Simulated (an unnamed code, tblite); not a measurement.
# Zinc-blende AlN (metastable phase), band gap

Reference value: 5.34 eV (measured, temperature not stated, no zero-point or thermal correction; as tabulated in Deguchi et al. (2016), arXiv:1512.06930).

```tsv
level (code)	value (eV)	cell (Å³/atom)
GFN2-xTB (tblite)	2.30	10.71
PBE (unnamed code)	3.32 (indirect)	10.50
PBE-D4 (unnamed code)	3.33 (indirect)	10.43
r²SCAN (unnamed code)	…	10.50
dielectric-dependent PBEsol hybrid (unnamed code)	4.90 (indirect)	10.49
```

**Question.** Fill in the missing entries.

**Answer.** 
- r²SCAN (unnamed code), value (eV): 3.93 (indirect)

Differences against the reference: GFN2-xTB -3.04 eV, PBE -2.02 eV, PBE-D4 -2.01 eV, r²SCAN -1.41 eV, dielectric-dependent PBEsol hybrid -0.44 eV.

Leaving aside GFN2-xTB (doubt noted below): Closest of the ranked levels: dielectric-dependent PBEsol hybrid (-0.44 eV). Once the reference is moved by up to 0.37 eV (a margin picked here for doubts on the reference and the settings, and for temperature and zero-point motion) and values within 0.03 eV count as equal, the farthest can be PBE (-2.02 eV) or PBE-D4 (-2.01 eV). Of the ranked levels only dielectric-dependent PBEsol hybrid lands within 1 eV. All 4 levels lie below the reference.

Density-functional gaps are differences of (generalised) Kohn–Sham levels of a static lattice; semilocal ones lie below quasiparticle gaps as a rule. Measured gaps hold zero-point and thermal shifts unless a correction is named.  The dielectric-dependent PBEsol hybrid took an exact-exchange fraction of 0.215 (1/ε∞ as computed). GFN2-xTB: the gap is read on the k mesh or supercell of the run alone and can be too large. GFN2-xTB: the method was fitted mainly to molecules. Values are at the level's own relaxed cell; PBE at the measured cell; r²SCAN at the measured cell; dielectric-dependent PBEsol hybrid at the PBEsol cell. Cutoffs and k meshes differ between the levels. The unnamed code's density-functional and Hartree–Fock values are scalar-relativistic unless marked +SOC, with PAW data made under PBE.

Differences are worked out from the printed values.
